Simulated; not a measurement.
**Question.** SrTe (rock salt, Fm-3m) is relaxed with the unnamed program at the r²SCAN level (PAW). What lattice parameters of the conventional cell result?

**Answer.** a = 6.706 Å.

**Question.** Is it a metal or does it have a gap at this level?

**Answer.** A gap of 2.17 eV, indirect.

Measured, for comparison: a (Å) 6.659 [temperature not stated; as given in S. C. Rakesh Roshan, N. Yedukondalu, Rajmohan Muthaiah et al., ACS Applied Energy Materials (2021), arXiv:2110.13857] against 6.706. The calculation is for a static lattice.

Symmetry was held in the r²SCAN relaxation. Scalar-relativistic: spin–orbit coupling is off unless named, which matters more the heavier the elements.

Potentials: the later of the program's two PAW sets.
